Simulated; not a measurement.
# SrO: computed property card

SrO:
Space group Fm-3m (No. 225); a = b = c = 5.122 Å, α = β = γ = 90.00°

```csv
atom,site,symmetry,x,y,z
Sr,4a,m-3m,0.0000,0.0000,0.0000
O,4b,m-3m,0.5000,0.5000,0.5000
```
(The calculation used a cell of 2 atoms; values per cell refer to that cell.)

Space group Fm-3m (No. 225), rock salt; conventional cell a = 5.1224 Å, b = 5.1224 Å, c = 5.1224 Å, α = 90.00°, β = 90.00°, γ = 90.00°.

Method: PBEsol in a plane-wave PAW code. Geometry: relaxed at this level of theory. Other levels are named where they apply.

**Cell and energy**

```yaml
volume_per_atom: 16.80 Å³
density: 5.12 g/cm³
Formation energy from the elements (no fitted shifts): -2.78 eV/atom
```

**Electronic structure**

```yaml
band_gap: 3.20 eV (indirect)
valence_band_maximum: at Γ
conduction_band_minimum: at X (3 equivalent valleys)
smallest_direct_gap_on_the_standard_path: 3.26 eV
electron_effective_mass: 0.39, 0.39, 1.2 mₑ (principal values)
Electron effective mass with spin–orbit coupling: 0.39, 0.39, 1.2 mₑ (principal values)
Hole effective mass, band 1 of 3 at the edge: 4.1 along [100], 4.1 along [110], 1.2 along [111] (mₑ)
Hole effective mass, band 2 of 3 at the edge: 4.1 along [100], 0.91 along [110], 1.2 along [111] (mₑ)
Hole effective mass, band 3 of 3 at the edge: 0.31 along [100], 0.42 along [110], 0.48 along [111] (mₑ)
Hole effective mass with spin–orbit coupling, band 1 of 2 at the edge: 4.3 along [100], 1.6 along [110], 1.2 along [111] (mₑ)
Hole effective mass with spin–orbit coupling, band 2 of 2 at the edge: 0.45 along [100], 0.53 along [110], 0.60 along [111] (mₑ)
HSE06 gap on the PBEsol cell: 4.79 eV
Gap with spin–orbit coupling: 3.18 eV
```

**Mechanics**

```yaml
Bulk modulus (Birch–Murnaghan fit): 938 kbar
Pressure derivative B′: 4.5
Elastic constants (relaxed ions, GPa): C11 = 184, C12 = 48.8, C44 = 54.7
mechanical_stability: stable (all eigenvalues of C positive)
hill_bulk_and_shear_moduli: 93.8 and 59.5 GPa
Young's modulus: 147 GPa
Poisson's ratio: 0.24
debye_temperature_from_the_elastic_constants: 439 K
```

**Dielectric response**

```yaml
Electronic dielectric constant ε∞ (DFPT): 3.87
Born charges (a third of the trace): Sr +2.46, O -2.46 e
```

Measured values beside these (the calculation is for a static lattice, so differences also hold thermal and zero-point effects unless the basis says static lattice):

```tsv
quantity	measured	PBEsol	basis and source
a (Å)	5.160	5.122	room temperature; 300 K; as given in Juan A. Santana, Jaron T. Krogel, Paul R. C. Kent et al., The Journal of Chemical Physics (2016), arXiv:1608.06321
B₀ (GPa)	91.0	93.8	room temperature; 300 K; as given in Juan A. Santana, Jaron T. Krogel, Paul R. C. Kent et al., The Journal of Chemical Physics (2016), arXiv:1608.06321
K_Hill (GPa)	91.2	93.8	temperature not stated; as given in Cormac Toher, Corey Oses, Jose J. Plata et al., Physical Review Materials (2017), arXiv:1611.05714
G_Hill (GPa)	58.7	59.5	temperature not stated; as given in Cormac Toher, Corey Oses, Jose J. Plata et al., Physical Review Materials (2017), arXiv:1611.05714
C11 (GPa)	175	184	temperature not stated; as given in arXiv:1811.08464
C12 (GPa)	49.1	48.8	temperature not stated; as given in arXiv:1811.08464
C44 (GPa)	55.9	54.7	temperature not stated; as given in arXiv:1811.08464
ΔH_f (eV/atom)	-3.07	-2.78	room temperature; 298 K; as given in arXiv:1811.08952
```

Symmetry was held in the PBEsol relaxation. The references are the lowest solids computed at this level, not always the standard phases (solids in place of the gases). Spin–orbit coupling is left out wherever it is not named.

Potentials: the later of the program's two PAW sets.
